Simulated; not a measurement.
Property card for CuCl$_{2}$

CuCl$_{2}$:
```xyz
3
Lattice="3.4532 1.6348 0.0000 -3.4532 1.6348 0.0000 -3.2319 0.0000 5.6102" Properties=species:S:1:pos:R:3 pbc="T T T"
Cu     0.0000     0.0000     0.0000
Cl    -0.7782     1.6348     1.3589
Cl    -2.4537     1.6348     4.2513
```

Space group C2/m (No. 12); conventional cell a = 6.9065 Å, b = 3.2695 Å, c = 6.4745 Å, α = γ = 90.00°, β = 119.94°.

Method: DFT-r²SCAN+D4 with PAW potentials. The cell and atoms are relaxed at this level. Other levels are named where they apply.

Cell and energy:

```
Property                                                      Result
-----------------------------------------------------  -------------
Volume per atom                                             21.11 Å³
Density                                                   3.52 g/cm³
Formation energy from the elements (no fitted shifts)  -583 meV/atom
```

Electronic structure:

```
Property                                                                    Result
------------------------------------  --------------------------------------------
Electronic character                                             metallic (no gap)
Density of states at the Fermi level  1.00 states/eV per atom (mean over ±0.08 eV)
```

Charges:

```
Item                         Result
-------------  --------------------
Bader charges  Cu +0.93, Cl -0.47 e
```

Measured values beside these (the calculation is for a static lattice, so differences also hold thermal and zero-point effects unless the basis says static lattice):

| quantity | measured | r²SCAN+D4 | basis and source |
|---|---|---|---|
| ΔH_f (eV/atom) | -0.71 | -0.58 | room temperature; 298 K; as given in Amanda Wang, Ryan Kingsbury, Matthew McDermott et al., Scientific Reports (2021), doi:10.1038/s41598-021-94550-5 |

The workflow started from an entry of the Crystallography Open Database (COD). Whether it is the stable phase at ambient conditions was not checked. Symmetry was held in the r²SCAN+D4 relaxation; whether a distortion lowers the energy is not shown. The run is not spin-polarised. Without spin polarisation and U, an open-shell compound can come out a false metal. The references are the lowest solids computed at this level, not always the standard phases (solids in place of the gases).

Potentials: the later of the program's two PAW sets.
